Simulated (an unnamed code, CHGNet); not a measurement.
How well does each level of theory give the volume per atom of rhombohedral A7 Sb?

Reference value: 29.68 Å³/atom (measured, copied from a table, unchecked, extrapolated to 0 K and zero-point effects removed; as tabulated in Lejaeghere et al. (2013), arXiv:1204.2733).

```json
[
 {"level (code)": "CHGNet 0.3.0", "value (Å³/atom)": "30.28", "error (%)": "+2.0"},
 {"level (code)": "LDA (unnamed code)", "value (Å³/atom)": "29.13", "error (%)": "-1.9"},
 {"level (code)": "PBE (unnamed code)", "value (Å³/atom)": "31.86", "error (%)": "+7.3"},
 {"level (code)": "PBE+SOC (unnamed code)", "value (Å³/atom)": "31.98", "error (%)": "+7.7"},
 {"level (code)": "PBEsol (unnamed code)", "value (Å³/atom)": "29.79", "error (%)": "+0.4"},
 {"level (code)": "revPBE (unnamed code)", "value (Å³/atom)": "32.92", "error (%)": "+10.9"},
 {"level (code)": "PBEsol-D3(BJ) (unnamed code)", "value (Å³/atom)": "28.16", "error (%)": "-5.1"},
 {"level (code)": "rVV10 (unnamed code)", "value (Å³/atom)": "33.06", "error (%)": "+11.4"},
 {"level (code)": "r²SCAN (unnamed code)", "value (Å³/atom)": "31.58", "error (%)": "+6.4"},
 {"level (code)": "r²SCAN+SOC (unnamed code)", "value (Å³/atom)": "31.66", "error (%)": "+6.7"},
 {"level (code)": "r²SCAN-D4 (unnamed code)", "value (Å³/atom)": "30.79", "error (%)": "+3.7"},
 {"level (code)": "HSE06 (unnamed code)", "value (Å³/atom)": "31.14", "error (%)": "+4.9"}
]
```

Once the reference is moved by up to 2.0 % (a margin picked here for doubts on the reference and the settings) and values within 0.3 % count as equal, the nearest can be PBEsol (+0.4 %), LDA (-1.9 %) or CHGNet 0.3.0 (+2.0 %). Farthest off among them: rVV10 (+11.4 %).

LDA: LDA has no dispersion term either, though it tends to give short spacings of layers, chains or molecules. PBE, PBE+SOC, revPBE, rVV10, r²SCAN, r²SCAN+SOC: for a layered or molecular solid the relaxed cell lies over 5 % above the published volume, where the minimum can be shallow. PBE, PBE+SOC, PBEsol, revPBE, r²SCAN, r²SCAN+SOC, HSE06: the cell comes from a level without a dispersion term, which matters for the spacing of layers, chains or molecules. HSE06: exact exchange on metals is sensitive to the k mesh and can open a false gap. HSE06: the run warned that the count of filled bands differs between k points. Cutoffs and k meshes differ between the levels. The unnamed code's density-functional and Hartree–Fock values are scalar-relativistic unless marked +SOC, with PAW data made under PBE.

CHGNet 0.3.0 relaxes to a nearly simple cubic structure: the atoms' internal coordinate goes from 0.2335 at the start to 0.245, where simple cubic has 0.25. Its close volume therefore doesn't show that it describes the A7 structure well.

Machine-learned potentials (CHGNet 0.3.0) are trained on DFT data: a solid inside that data is no test of them.

Differences are worked out from the printed values.

The unnamed code is a first-principles code.
